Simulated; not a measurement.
**CH3OS radical: one molecule under many settings**

Aim: run CH3OS radical under a spread of inputs, and see what each costs and gives.

Computed with an electronic-structure code, Gaussian basis. Level: the settings change from run to run.

1 further run of the same task is left out (it didn't finish).

## Step 1: The relaxed structure

The geometry comes from an earlier relaxation with PBE0-D4 in a triple-zeta def2 set; it is a stationary point.

SMILES `C[S]=O`, 6 atoms, charge 0, spin multiplicity 2.

Atoms are counted from 1 here; the program's logs count them from 0.

Bond lengths: C1–S2 1.794 Å, C1–H4 1.092 Å, C1–H5 1.091 Å, C1–H6 1.091 Å, S2–O3 1.492 Å. Angles: S2–C1–H4 107.9°, S2–C1–H5 109.4°, S2–C1–H6 109.4°, H4–C1–H5 110.1°, H4–C1–H6 110.1°, H5–C1–H6 109.9°, C1–S2–O3 106.5°.

Geometry (Å):

```
C    -0.2393    0.4330   -0.2066
S    -0.1798   -1.1198    0.6897
O     1.2320   -1.5956    0.6169
H    -1.2660    0.8033   -0.1678
H     0.4355    1.1496    0.2641
H     0.0597    0.2655   -1.2426
```

## Step 2: revPBE0/aug-cc-pVDZ

Options: multiplicity 4, restricted open-shell orbitals, atoms shaken by 0.15 Å, D4 dispersion, relativity set to none, the search for lower states set to full.

The input, in.yaml:

```yaml
crystal:
  periodic: [false, false, false]
  atoms:
    - {symbol: C, position_ang: [-0.093058, 0.535525, -0.037949]}
    - {symbol: S, position_ang: [-0.349898, -1.343133, 0.561782]}
    - {symbol: O, position_ang: [1.264503, -1.599707, 0.350184]}
    - {symbol: H, position_ang: [-1.488426, 0.900690, -0.312673]}
    - {symbol: H, position_ang: [0.571240, 1.202122, 0.616235]}
    - {symbol: H, position_ang: [-0.123686, 0.287125, -1.319020]}
basis:
  gaussian: {orbitals: aug-cc-pVDZ}
magnetization: {spin_polarized: false, initial_magnetization: 3}
hamiltonian: {xc: {name: revPBE0}, dispersion: d4, pseudopotentials: {relativity: none}}
scf: {lower_state_search: full}
output: {forces: true}
```

Launch:

```sh
$ dft run in.yaml --threads 2 --pin off --events-out ev --progress --plain --max-ram 32768MiB --backend cpu
```

Log:

```text
Functional definition: revPBE0
  name "revPBE0"
  cite "Zhang & Yang, Phys. Rev. Lett. 80, 890 (1998) doi:10.1103/PhysRevLett.80.890"
  cite "Adamo & Barone, J. Chem. Phys. 110, 6158 (1999) doi:10.1063/1.478522"
  cite "Perdew, Burke & Ernzerhof, Phys. Rev. Lett. 77, 3865 (1996) doi:10.1103/PhysRevLett.77.3865"
  parameter a = 0.25
  parameter kappa = 1.245
  parameter beta = 0.06672455060314922
  exchange = (1 - a)*pbe_x(kappa = kappa, mu = beta*pi^2/3) + a*exact_x
  correlation = pbe_c(beta = beta)
989 factors; integrals over basis functions are off by at most 1.2e-3 eV
mean field evaluation 1: about -13952.3519 eV, gradient 4.2e1 eV
mean field evaluation 2: about -13952.3753 eV, gradient 4.2e1 eV
mean field evaluation 4: about -13952.7715 eV, gradient 3.9e1 eV
mean field evaluation 8: about -13957.4067 eV, gradient 1.0e0 eV
mean field evaluation 16: about -13957.4152 eV, gradient 2.3e-2 eV
mean field evaluation 32: about -13957.4015 eV, gradient 9.5e-1 eV
mean field evaluation 64: about -13883.9854 eV, gradient 9.9e1 eV
mean field evaluation 96: about -13957.4151 eV, gradient 7.5e-2 eV
mean field evaluation 128: about -13957.4152 eV, gradient 1.4e-3 eV
mean field evaluation 160: about -13957.4152 eV, gradient 9.5e-5 eV
mean field evaluation 192: about -13935.0029 eV, gradient 8.3e1 eV
mean field -13957.41519272 eV, -512.9255476567 hartree, gradient 6.2e-5 eV, S^2 3.750000; 9 other end points of the search recorded, 0 dependent functions left out
the calculation of the forces begins
reference -13957.41525839 eV, -512.9255500698 hartree; 18, 15 occupied and 82, 85 virtual orbitals, 989 factors
Total energy: -13957.65132556 eV, -512.9342253785 hartree
Atom 0 at    -0.093058     0.535525    -0.037949 Å, force    -3.627507     0.485814    -4.720534 eV/Å
Atom 1 at    -0.349898    -1.343133     0.561782 Å, force    -1.708424    -1.634055     0.916400 eV/Å
Atom 2 at     1.264503    -1.599707     0.350184 Å, force     0.417058     1.163954    -0.283019 eV/Å
Atom 3 at    -1.488426     0.900690    -0.312673 Å, force     4.045644    -0.865448     2.055018 eV/Å
Atom 4 at     0.571240     1.202122     0.616235 Å, force    -0.777656    -0.451165    -1.508730 eV/Å
Atom 5 at    -0.123686     0.287125    -1.319020 Å, force     1.650886     1.300901     3.540865 eV/Å
Dipole moment:    -0.180894     0.339861    -0.090892 e Å
```

Run time: 17 s. Hardware: 2 threads, shared host.

Largest force 5.973 eV/Å, dipole 1.90 D.

## Step 3: HSE06/pcseg-2

This run has D3(BJ) dispersion.

The input, in.yaml:

```yaml
crystal:
  periodic: [false, false, false]
  atoms:
    - {symbol: C, position_ang: [-0.239338, 0.432982, -0.206616]}
    - {symbol: S, position_ang: [-0.179786, -1.119777, 0.689660]}
    - {symbol: O, position_ang: [1.231978, -1.595623, 0.616948]}
    - {symbol: H, position_ang: [-1.266016, 0.803264, -0.167790]}
    - {symbol: H, position_ang: [0.435502, 1.149619, 0.264149]}
    - {symbol: H, position_ang: [0.059660, 0.265534, -1.242551]}
basis:
  gaussian: {orbitals: pcseg-2}
magnetization: {spin_polarized: true, initial_magnetization: 1}
hamiltonian: {xc: {name: HSE06}, dispersion: d3bj}
```

Same command.

Log:

```text
Functional definition: HSE06
  name "HSE06"
  cite "Heyd, Scuseria & Ernzerhof, J. Chem. Phys. 118, 8207 (2003) doi:10.1063/1.1564060"
  cite "Krukau, Vydrov, Izmaylov & Scuseria, J. Chem. Phys. 125, 224106 (2006) doi:10.1063/1.2404663"
  cite "Heyd & Scuseria, J. Chem. Phys. 120, 7274 (2004) doi:10.1063/1.1668634"
  cite "Ernzerhof & Perdew, J. Chem. Phys. 109, 3313 (1998) doi:10.1063/1.476928"
  cite "Perdew, Burke & Ernzerhof, Phys. Rev. Lett. 77, 3865 (1996) doi:10.1103/PhysRevLett.77.3865"
  parent pbe
  parameter a = 0.25
  parameter omega = 0.11/bohr
  # The whole range is PBE's own exchange, as in plane waves. The composition of these papers is wPBEh.
  exchange = pbe_x - a*pbe_x_sr(omega) + a*exact_x_sr(omega)
  correlation = pbe_c
749 factors; their error is unknown
57 factors; integrals over basis functions are off by at most 6.2e-7 eV
mean field evaluation 1: about -13952.8632 eV, gradient 4.7e1 eV
mean field evaluation 2: about -13931.9508 eV, gradient 8.4e1 eV
mean field evaluation 4: about -13961.2160 eV, gradient 5.9e0 eV
mean field evaluation 8: about -13961.3668 eV, gradient 1.6e-1 eV
mean field evaluation 16: about -13961.4373 eV, gradient 1.6e-4 eV
mean field -13961.43732674 eV, -513.0733583555 hartree, gradient 1.2e-5 eV, S^2 0.756169; 0 other end points of the search recorded, 0 dependent functions left out
reference -13961.43736316 eV, -513.0733596940 hartree; 17, 16 occupied and 119, 120 virtual orbitals, 749 factors
Total energy: -13961.49397889 eV, -513.0754402838 hartree
```

It took 3.3 s on 2 threads, shared host.

⟨S²⟩ 0.756.

## Step 4: B3LYP/def2-TZVP

Set apart from the defaults: D3(BJ) with three-body dispersion.

in.yaml: that of step 3 with these lines changed.

```diff
@@ -10,4 +10,5 @@
 basis:
-  gaussian: {orbitals: pcseg-2}
+  gaussian: {orbitals: def2-TZVP}
 magnetization: {spin_polarized: true, initial_magnetization: 1}
-hamiltonian: {xc: {name: HSE06}, dispersion: d3bj}
+hamiltonian: {xc: {name: B3LYP}, dispersion: d3bjatm}
+output: {forces: true}
```

The command is unchanged.

Log:

```text
Functional definition: B3LYP
  name "B3LYP"
  cite "Stephens, Devlin, Chabalowski & Frisch, J. Phys. Chem. 98, 11623 (1994) doi:10.1021/j100096a001"
  cite "Becke, Phys. Rev. A 38, 3098 (1988) doi:10.1103/PhysRevA.38.3098"
  cite "Lee, Yang & Parr, Phys. Rev. B 37, 785 (1988) doi:10.1103/PhysRevB.37.785"
  cite "Vosko, Wilk & Nusair, Can. J. Phys. 58, 1200 (1980) doi:10.1139/p80-159"
  parameter a0 = 0.2
  parameter ax = 0.72
  parameter ac = 0.81
  exchange = (1 - a0 - ax)*slater_x + ax*b88_x + a0*exact_x
  correlation = (1 - ac)*vwn_rpa_c + ac*lyp_c
734 factors; their error is unknown
mean field evaluation 1: about -13960.4467 eV, gradient 4.9e1 eV
mean field evaluation 2: about -13935.2858 eV, gradient 9.2e1 eV
mean field evaluation 4: about -13969.3296 eV, gradient 6.7e0 eV
mean field evaluation 8: about -13969.5170 eV, gradient 1.8e-1 eV
mean field evaluation 16: about -13969.5329 eV, gradient 1.5e-4 eV
mean field -13969.53286161 eV, -513.3708637748 hartree, gradient 1.2e-5 eV, S^2 0.755625; 0 other end points of the search recorded, 0 dependent functions left out
the calculation of the forces begins
reference -13969.53306953 eV, -513.3708714155 hartree; 17, 16 occupied and 100, 101 virtual orbitals, 734 factors
Total energy: -13969.69717051 eV, -513.3769020155 hartree
Atom 0 at    -0.239338     0.432982    -0.206616 Å, force    -0.018857     0.259553    -0.147639 eV/Å
Atom 1 at    -0.179786    -1.119777     0.689660 Å, force    -0.424666    -0.119583     0.176058 eV/Å
Atom 2 at     1.231978    -1.595623     0.616948 Å, force     0.439949    -0.154632    -0.018962 eV/Å
Atom 3 at    -1.266016     0.803264    -0.167790 Å, force     0.027817     0.001290    -0.007693 eV/Å
Atom 4 at     0.435502     1.149619     0.264149 Å, force    -0.018358    -0.007951    -0.025845 eV/Å
Atom 5 at     0.059660     0.265534    -1.242551 Å, force    -0.005885     0.021323     0.024082 eV/Å
Dipole moment:    -0.423445     0.442746    -0.154235 e Å
```

Run time: 2.9 s. Hardware: 2 threads, shared host.

Largest force 0.475 eV/Å, dipole 3.03 D, ⟨S²⟩ 0.756.

## Step 5: B3LYP/cc-pVDZ

in.yaml: that of step 4 with these lines changed.

```diff
@@ -10,5 +10,5 @@
 basis:
-  gaussian: {orbitals: def2-TZVP}
+  gaussian: {orbitals: cc-pVDZ}
 magnetization: {spin_polarized: true, initial_magnetization: 1}
-hamiltonian: {xc: {name: B3LYP}, dispersion: d3bjatm}
+hamiltonian: {xc: {name: B3LYP}}
 output: {forces: true}
```

Launched as before.

Log:

```text
Functional definition: B3LYP
  name "B3LYP"
  cite "Stephens, Devlin, Chabalowski & Frisch, J. Phys. Chem. 98, 11623 (1994) doi:10.1021/j100096a001"
  cite "Becke, Phys. Rev. A 38, 3098 (1988) doi:10.1103/PhysRevA.38.3098"
  cite "Lee, Yang & Parr, Phys. Rev. B 37, 785 (1988) doi:10.1103/PhysRevB.37.785"
  cite "Vosko, Wilk & Nusair, Can. J. Phys. 58, 1200 (1980) doi:10.1139/p80-159"
  parameter a0 = 0.2
  parameter ax = 0.72
  parameter ac = 0.81
  exchange = (1 - a0 - ax)*slater_x + ax*b88_x + a0*exact_x
  correlation = (1 - ac)*vwn_rpa_c + ac*lyp_c
580 factors; integrals over basis functions are off by at most 1.0e-3 eV
mean field evaluation 1: about -13959.7093 eV, gradient 4.3e1 eV
mean field evaluation 2: about -13941.2068 eV, gradient 7.9e1 eV
mean field evaluation 4: about -13967.0343 eV, gradient 5.4e0 eV
mean field evaluation 8: about -13967.3186 eV, gradient 2.1e-1 eV
mean field evaluation 16: about -13967.3188 eV, gradient 2.5e-5 eV
mean field -13967.31884629 eV, -513.2895002123 hartree, gradient 2.5e-5 eV, S^2 0.753698; 0 other end points of the search recorded, 0 dependent functions left out
the calculation of the forces begins
reference -13967.31902909 eV, -513.2895069301 hartree; 17, 16 occupied and 44, 45 virtual orbitals, 580 factors
Total energy: -13967.31902909 eV, -513.2895069301 hartree
Atom 0 at    -0.239338     0.432982    -0.206616 Å, force    -0.027232     0.353903    -0.200918 eV/Å
Atom 1 at    -0.179786    -1.119777     0.689660 Å, force    -2.580445     0.140182     0.561030 eV/Å
Atom 2 at     1.231978    -1.595623     0.616948 Å, force     2.590429    -0.851721    -0.145997 eV/Å
Atom 3 at    -1.266016     0.803264    -0.167790 Å, force    -0.296055     0.132852    -0.004103 eV/Å
Atom 4 at     0.435502     1.149619     0.264149 Å, force     0.211610     0.241688     0.115339 eV/Å
Atom 5 at     0.059660     0.265534    -1.242551 Å, force     0.101692    -0.016903    -0.325352 eV/Å
Dipole moment:    -0.398465     0.398152    -0.134297 e Å
```

Wall time 2 s (2 threads, shared host).

Largest force 2.731 eV/Å, dipole 2.78 D, ⟨S²⟩ 0.754.

## Step 6: B97M-V/cc-pVDZ

Set apart from the defaults: relativity set to none.

in.yaml: that of step 5 with these lines changed.

```diff
@@ -12,3 +12,2 @@
 magnetization: {spin_polarized: true, initial_magnetization: 1}
-hamiltonian: {xc: {name: B3LYP}}
-output: {forces: true}
+hamiltonian: {xc: {name: B97M-V}, pseudopotentials: {relativity: none}}
```

The command is unchanged.

Log:

```text
Functional definition: B97M-V
  name "B97M-V"
  cite "Mardirossian & Head-Gordon, J. Chem. Phys. 142, 074111 (2015) doi:10.1063/1.4907719"
  cite "Becke, J. Chem. Phys. 107, 8554 (1997) doi:10.1063/1.475007"
  cite "Vydrov & Van Voorhis, J. Chem. Phys. 133, 244103 (2010) doi:10.1063/1.3521275"
  # Of w^i u^j: cxij and so on, Table III.
  parameter cx00 = 1.000
  parameter cx01 = 1.308
  parameter cx02 = 1.901
  parameter cx10 = 0.416
  parameter cx11 = 3.070
  parameter css00 = 1.000
  parameter css02 = -1.855
  parameter css10 = -5.668
  parameter css32 = -20.497
  parameter css42 = -20.364
  parameter cos00 = 1.000
  parameter cos01 = 1.573
  parameter cos03 = -6.298
  parameter cos10 = 2.535
  parameter cos32 = -6.427
  parameter b = 6.0
  parameter c = 0.01
  gx(w, u) = cx00 + cx01*u + cx02*u^2 + (cx10 + cx11*u)*w
  gss(w, u) = css00 + css02*u^2 + css10*w + (css32*w^3 + css42*w^4)*u^2
  gos(w, u) = cos00 + cos01*u + cos03*u^3 + cos10*w + cos32*w^3*u^2
  exchange = spin_sum(e_x_unif_s*gx(b97_w, b97_u_x))
  correlation = spin_sum(e_c_pw_mod_same_spin*gss(b97_w, b97_u_same))
      + integral(e_c_pw_mod_opposite_spin*gos(b97_w_opposite, b97_u_opposite)) + vv10(b, c)
740 factors; their error is unknown
mean field evaluation 1: about -13956.1483 eV, gradient 4.2e1 eV
mean field evaluation 2: about -13931.2626 eV, gradient 8.6e1 eV
mean field evaluation 4: about -13963.3251 eV, gradient 7.2e0 eV
mean field evaluation 8: about -13963.5594 eV, gradient 1.3e-1 eV
mean field evaluation 16: about -13963.5264 eV, gradient 1.8e-5 eV
mean field -13963.52638090 eV, -513.1501296799 hartree, gradient 1.8e-5 eV, S^2 0.753431; 0 other end points of the search recorded, 0 dependent functions left out
reference -13963.52641500 eV, -513.1501309330 hartree; 17, 16 occupied and 44, 45 virtual orbitals, 740 factors
Total energy: -13963.52641500 eV, -513.1501309330 hartree
```

Run time: 4 s. Hardware: 2 threads, shared host.

⟨S²⟩ 0.753.

[end of part 1 of 2]
